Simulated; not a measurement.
# SiC (singlet): trial inputs and their diagnosis at distance Si1–C2 = 1.319 Å

3 inputs are run for SiC (singlet) as typed; the log has to tell whether the result can be used and what must change.

The runs use an electronic-structure code, Gaussian basis; the settings change from run to run.

30 further runs of the same task are left out: 3 for a known fault of the program, 21 that didn't finish, 6 set aside as unsound or not needed.

### 1 The geometry

The geometry derives from a PBE0/def2-TZVP stationary point (not a proven minimum). One bond is set to the value named and the two fragments are kept rigid.

2 atoms, charge 0, spin multiplicity 1.

Atoms are counted from 1 here; the program's logs count them from 0.

Bond lengths: Si1–C2 1.319 Å.

Coordinates:

```xyz
2
CSi
Si    0.0000    0.0000    0.0000
C     0.0000    0.0000    1.3190
```

### 2 Try 1

Contents of in.yaml:

```yaml
crystal:
  periodic: [false, false, false]
  atoms:
    - {symbol: Si, position_ang: [0.000000, 0.000000, 0.000000]}
    - {symbol: C, position_ang: [0.000000, 0.000000, 0.698015]}
basis:
  gaussian: {orbitals: 6-31G}
correlation: {active_space: {ras: {orbitals: [4, 0, 12], electrons: 8, max_holes: 2, max_particles: 2}, fixed_orbitals: true}}
scf: {lower_state_search: off}
output: {forces: true}
```

Command:

```console
$ dft run in.yaml --threads 1 --pin off --events-out ev --progress --plain --max-ram 2393MiB
```

Log:

```text
Functional definition: HF
  name "HF"
  cite "Fock, Z. Phys. 61, 126 (1930) doi:10.1007/BF01340294"
  parent pbe
  exchange = exact_x
  correlation = 0
these checks for a lower state are left out or cut short: starts, cluster_reference, orbital_swaps, neighbouring_geometries, increment
272 factors; integrals over basis functions are off by at most 4.7e-5 eV
mean field evaluation 1: about -8780.7959 eV, gradient 4.0e1 eV
mean field evaluation 2: about -8780.8353 eV, gradient 4.0e1 eV
mean field evaluation 4: about -8785.0825 eV, gradient 2.4e0 eV
mean field evaluation 8: about -8785.1324 eV, gradient 3.3e-2 eV
mean field -8785.13243135 eV, -322.8476620755 hartree, gradient 3.6e-7 eV, S^2 0.000000; 0 other end points of the search recorded, 0 dependent functions left out
reference -8785.13243135 eV, -322.8476620755 hartree; 10, 10 occupied and 12, 12 virtual orbitals, 272 factors
state -8787.73678259 eV, -322.9433702184 hartree
the calculation of the forces begins
Total energy: -8787.73678259 eV, -322.9433702184 hartree
Atom 0 at     0.000000     0.000000     0.000000 Å, force     0.000000    -0.000000  -435.423978 eV/Å
Atom 1 at     0.000000     0.000000     0.698015 Å, force    -0.000000    -0.000000   435.423978 eV/Å
Dipole moment:    -0.000000    -0.000000    -0.009411 e Å
Checks for a lower state left out: starts, cluster_reference, orbital_swaps, neighbouring_geometries, increment
```

Wall time 0.27 s (1 thread of Arm Neoverse V2, shared host).

Diagnosis: The run converged, which proves nothing about the input. The coordinates are scaled by the bohr-ångström factor. The shortest distance is 0.70 Å, against 1.32 Å in the geometry of step 1. Its energy belongs to another geometry. To mend it, restore the coordinates in ångström.

### 3 Try 2

Contents of in.yaml:

```yaml
crystal:
  periodic: [false, false, false]
  atoms:
    - {symbol: Si, position_ang: [0.000000, 0.000000, 0.000000]}
    - {symbol: C, position_ang: [0.000000, 0.000000, 1.319000]}
basis:
  gaussian: {orbitals: cc-pVTZ-DK}
correlation: {active_space: {window: {electrons: 2, orbitals: 200}}}
scf: {lower_state_search: full}
```

Same command.

Log:

```text
Functional definition: HF
  name "HF"
  cite "Fock, Z. Phys. 61, 126 (1930) doi:10.1007/BF01340294"
  parent pbe
  exchange = exact_x
  correlation = 0
386 factors; integrals over basis functions are off by at most 1.1e-3 eV
mean field evaluation 1: about -8895.4668 eV, gradient 3.3e1 eV
mean field evaluation 2: about -8895.4805 eV, gradient 3.3e1 eV
mean field evaluation 4: about -8898.7569 eV, gradient 3.0e0 eV
mean field evaluation 8: about -8898.9992 eV, gradient 2.7e-1 eV
mean field evaluation 16: about -8891.3547 eV, gradient 4.6e1 eV
mean field evaluation 32: about -8898.9994 eV, gradient 2.8e-1 eV
mean field -8898.99980277 eV, -327.0322107929 hartree, gradient 2.7e-6 eV, S^2 0.000000; 2 other end points of the search recorded, 0 dependent functions left out
reference -8898.99980277 eV, -327.0322107929 hartree; 10, 10 occupied and 54, 54 virtual orbitals, 386 factors
Error: 2 electrons in 200 orbitals form no window around the highest filled level of the reference
```

Wall time 0.36 s (1 thread of Arm Neoverse V2, shared host).

Diagnosis: The run stopped with an error. The active window can't be built from these electrons and orbitals. Cure: choose counts that fit the spin, the electrons and the basis.

### 4 Try 3

Contents of in.yaml:

```yaml
crystal:
  periodic: [false, false, false]
  atoms:
    - {symbol: Si, position_ang: [0.000000, 0.000000, 0.000000]}
    - {symbol: C, position_ang: [0.000000, 0.000000, 1.319000]}
basis:
  gaussian: {orbitals: 6-31G}
magnetization: {spin_polarized: true, initial_magnetization: 1}
correlation: {method: ccsd_t, electrons: all}
accuracy: high
scf: {lower_state_search: off}
```

Launched as before.

Log:

```text
Error: a molecule whose nuclei and cores have a total charge of 20 cannot have a net charge of 0 together with 1 unpaired electrons
```

Wall time 0.03 s (1 thread of Arm Neoverse V2, shared host).

What is wrong: The run was refused. The number of unpaired electrons doesn't fit the electron count. Fix: make charge and initial_magnetization agree.

### 5 How the runs ended

| try | level | ended | cause | time |
| --- | --- | --- | --- | --- |
| 1 | CISD/6-31G | converged | the coordinates are scaled by the bohr-ångström factor | 0.27 s |
| 2 | CASSCF(2,200)/cc-pVTZ-DK | stopped by an error | the active window can't be built from these electrons and orbitals | 0.36 s |
| 3 | CCSD(T) on UHF/6-31G | refused | the number of unpaired electrons doesn't fit the electron count | 0.03 s |

1 converged, 1 stopped by an error, 1 refused. The input that converges on a wrong geometry or spin is the dangerous one: no error points at it, so geometry and ⟨S²⟩ have to be checked.
